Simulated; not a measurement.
In DFT-r²SCAN with PAW potentials, Ti in the hcp (Mg type) structure (P6_3/mmc) relaxes to a = 2.935 Å, c = 4.641 Å. Ti has 12 nearest neighbours from 2.87 Å (anticuboctahedral).

Electronic character: metallic (no gap).

Measured, for comparison: V (Å³/atom) 17.50 [static lattice; 0 K; as given in K. Lejaeghere, V. Van Speybroeck, G. Van Oost et al., Critical reviews in solid state and materials sciences (2013), arXiv:1204.2733] against 17.31. The calculation is for a static lattice.

The cell was relaxed with r²SCAN under the symmetry of its start. No spin polarisation was allowed. Axis ratios of metals converge slowly with the k-mesh, so a and c are less sure than the volume.

Potentials: the later of the program's two PAW sets.
